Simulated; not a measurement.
For rock-salt RbCl, PBE-D4 (plane waves, PAW) gives:

```
Quantity                                Result
------------------------------  --------------
equilibrium lattice constant a         6.629 Å
formation enthalpy              -2.041 eV/atom
```

The PBE-D4 formation enthalpy (static lattice, from bcc Rb and Cl₂ gas) came with a warning that a distance in one of its runs lies near a switch of the dispersion term, which can move a relaxed cell.

Question: What does HSE06 (plane waves, PAW) give for the same quantities?

Answer: 
- lattice constant a: 6.659 Å (grows by 0.5 %)
- formation enthalpy: -2.075 eV/atom (moves by -0.034 eV/atom)

For comparison: lattice constant a 6.532 Å (measured, low temperature, zero-point motion not removed; as tabulated in Doll and Stoll (1998), arXiv:cond-mat/9801031); formation enthalpy -2.26 eV/atom (measured, 298 K, not corrected to a static lattice; as tabulated in Zhang et al. (2018), doi:10.1038/s41524-018-0065-z).

Changes are worked out from the printed values.

Unless a cell is named, each level is at its own relaxed cell (PBE-D4 36.41, HSE06 36.92 Å³/atom).

Caveats: exact exchange on metals is sensitive to the k mesh and can open a false gap (HSE06). The program's density-functional and Hartree–Fock values are scalar-relativistic unless marked +SOC, with PAW data made under PBE.

The program is a quantum-chemistry and plane-wave code.
